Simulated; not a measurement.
For 1T (CdI2-type) ZrS2, r²SCAN+rVV10 (plane waves, PAW) gives:

- equilibrium lattice constant a = 3.674 Å
- lattice parameter c = 5.860 Å

**Question.** What does r²SCAN0 (PAW) give for the same quantities?

**Answer.** 
- lattice constant a: 3.685 Å (increases by 0.3 %)
- lattice parameter c: 6.113 Å (grows by 4.3 %)

For comparison: lattice constant a 3.662 Å (measured, temperature not stated, not corrected to a static lattice; as tabulated in Björkman (2014), arXiv:1406.2436); lattice parameter c 5.805 Å (measured, temperature not stated, zero-point anharmonic expansion removed (computed with revB86b-DF2); no thermal correction; as tabulated in Björkman (2014), arXiv:1406.2436).

Changes are worked out from the printed values.

Unless a cell is named, each level is at its own relaxed cell (r²SCAN+rVV10 22.84, r²SCAN0 23.96 Å³/atom).

Caveats: the cell comes from a level without a dispersion term, which matters for the spacing of layers, chains or molecules (r²SCAN0). The program's density-functional and Hartree–Fock values are scalar-relativistic unless marked +SOC, with PAW data made under PBE.
